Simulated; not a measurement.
Zinc-blende CuBr was calculated with PBE-D4 (plane waves, PAW).

Run with plane-wave cutoff 520 eV, 10×10×10 k mesh, Fermi–Dirac smearing 0.01 eV, no spin polarisation, scalar-relativistic PAW data made under PBE.

Energies at three volumes about the minimum:

| V (Å³/atom) | E − E_lowest (meV/atom) |
|---|---|
| 21.820 | 1.47 |
| 22.265 | 0.00 |
| 22.710 | 1.38 |

Question: Fit a parabola by hand: where is the minimum, what lattice constant follows, and what is the bulk modulus?

Answer: Slopes: (0.00 − 1.47)/(22.265 − 21.820) = -3.303 and (1.38 − 0.00)/(22.710 − 22.265) = 3.101 meV/Å³. Curvature E″ = 2 × (3.101 − (-3.303))/(22.710 − 21.820) = 14.391 meV/Å⁶. From the middle of the first interval, the slope vanishes at V0 = 22.0425 − (-3.303)/14.391 = 22.272 Å³/atom. B = V0 E″ = 22.272 × 14.391 meV/Å³ × 0.1602 GPa per meV/Å³ = 51.4 GPa. With 8 atoms in the cube, a = (8 × 22.272)^(1/3) = 5.627 Å. The full Birch–Murnaghan fit to all volumes gives V0 = 22.263 Å³/atom and B0 = 51.2 GPa.

Measured, for comparison: bulk modulus 36.6 GPa (temperature not stated, not corrected to a static lattice; as tabulated in Gopakumar et al. (2017), arXiv:1612.07068); lattice constant a 5.676 Å (low temperature, extrapolated to low temperature; as tabulated in arXiv:1206.3780). Computed (rounded) less measured: bulk modulus +40 %.

The program is a code for electronic structure.
